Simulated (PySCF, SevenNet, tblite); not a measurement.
# Cohesive energy of zinc-blende BP: levels of theory against measurement

Reference value: 5.14 eV/atom (measured, static lattice: zero-point vibration energy added, our sources range from 5.14 to 5.20; as tabulated in Mejia-Rodriguez and Trickey (2018), arXiv:1807.09216).

| level (code) | value (eV/atom) | cell (Å³/atom) |
|---|---|---|
| GFN1-xTB (tblite) | 6.20 | 11.96 |
| GFN2-xTB (tblite) | 6.18 | 11.90 |
| SevenNet-0 | 5.26 | 11.64 |
| SevenNet-l3i5 | 5.00 | 11.74 |
| Hartree–Fock (PySCF) | ___ | 12.04 |
| MP2 (PySCF) | ___ | 11.38 |

### Question
Some entries are withheld; supply them.

### Answer

- Hartree–Fock (PySCF), value (eV/atom): 3.48 ± 0.1
- MP2 (PySCF), value (eV/atom): 5.75 ± 0.1

Errors against the reference: GFN1-xTB +1.06 eV/atom, GFN2-xTB +1.04 eV/atom, SevenNet-0 +0.12 eV/atom, SevenNet-l3i5 -0.14 eV/atom, Hartree–Fock -1.66 eV/atom, MP2 +0.61 eV/atom.

Leaving aside GFN1-xTB (doubt noted below), GFN2-xTB (doubt noted below), SevenNet-0 (doubt noted below), SevenNet-l3i5 (doubt noted below): Closest of the ranked levels: MP2 (+0.61 eV/atom). Among them Hartree–Fock (-1.66 eV/atom) misses by most. Neither of these two lands within 0.5 eV/atom.

A ± on a computed value is a rough bar: the spread of its extrapolation, a floor set from checks against published values, or a statistical error. GFN1-xTB, GFN2-xTB: the free atoms are run in the same model without spin. GFN1-xTB, GFN2-xTB: the method was fitted mainly to molecules. GFN1-xTB, GFN2-xTB: the run uses a supercell at the zone centre in place of a k mesh. SevenNet-0, SevenNet-l3i5: free atoms can lie outside what these potentials were trained on. Each level is taken at its own relaxed cell.

Machine-learned potentials (SevenNet-0, SevenNet-l3i5) are trained on DFT data: a solid inside that data is no test of them.

Differences are worked out from the printed values.
